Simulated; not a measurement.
## Property card for Ir

Ir (fcc (Cu type), Fm-3m), a = b = c = 3.811 Å, α = β = γ = 90.00°; the cell used has 1 atom.

Space group Fm-3m (No. 225), fcc (Cu type); conventional cell a = 3.811 Å, b = 3.811 Å, c = 3.811 Å, α = 90.00°, β = 90.00°, γ = 90.00°.

Method: LDA (plane waves, PAW). Geometry: relaxed at this level of theory. Other levels are named where they apply.

Cell and energy:

- Volume per atom = 13.84 Å³
- Density = 23.07 g/cm³

Electronic structure:

* **Electronic character**: metallic (no gap)
* **Density of states at the Fermi level**: 0.86 states/eV per atom (mean over ±0.08 eV)

Mechanics:

- Bulk modulus (Birch–Murnaghan fit) = 405 GPa
- Pressure derivative B′ = 5.0
- Elastic constants (relaxed ions, GPa) = C11 = 672, C12 = 272, C44 = 293
- Mechanical stability = stable (all eigenvalues of C positive)
- Hill bulk and shear moduli = 406 and 251 GPa
- Young's modulus = 625 GPa
- Poisson's ratio = 0.24
- Debye temperature from the elastic constants = 454 K

Measured values beside these (the calculation is for a static lattice, so differences also hold thermal and zero-point effects unless the basis says static lattice):

| quantity | measured | LDA | basis and source |
|---|---|---|---|
| a (Å) | 3.831 | 3.811 | static lattice; 0 K; static lattice: zero-point anharmonic expansion removed; as given in Daniel Mejia-Rodriguez, S. B. Trickey, Physical review. B. (2018), arXiv:1807.09216 |
| B₀ (GPa) | 365 | 405 | static lattice; 0 K; corrected for temperature and zero-point phonon effects; as given in H. Levämäki, M. P. J. Punkkinen, K. Kokko et al., Physical Review B (2014), arXiv:1402.3671 |
| C11 (GPa) | 590 | 672 | temperature not stated; as given in Michael J. Mehl, Dimitrios A. Papaconstantopoulos, Physical review. B, Condensed matter (1996), arXiv:mtrl-th/9602003 |
| C12 (GPa) | 249 | 272 | temperature not stated; as given in Michael J. Mehl, Dimitrios A. Papaconstantopoulos, Physical review. B, Condensed matter (1996), arXiv:mtrl-th/9602003 |
| C44 (GPa) | 262 | 293 | temperature not stated; as given in Michael J. Mehl, Dimitrios A. Papaconstantopoulos, Physical review. B, Condensed matter (1996), arXiv:mtrl-th/9602003 |

The LDA relaxation kept the symmetry of its start. No spin polarisation was allowed. As this level gives no gap, shear constants depend on the k-mesh and smearing (Fermi–Dirac, 0.1 eV here). Scalar-relativistic: spin–orbit coupling is off unless named, which matters more the heavier the elements.

Potentials: the earlier of the program's two PAW sets. The files were generated under PBE; for other functionals the program regenerates the frozen cores, and for LDA and PBEsol the local potential too.
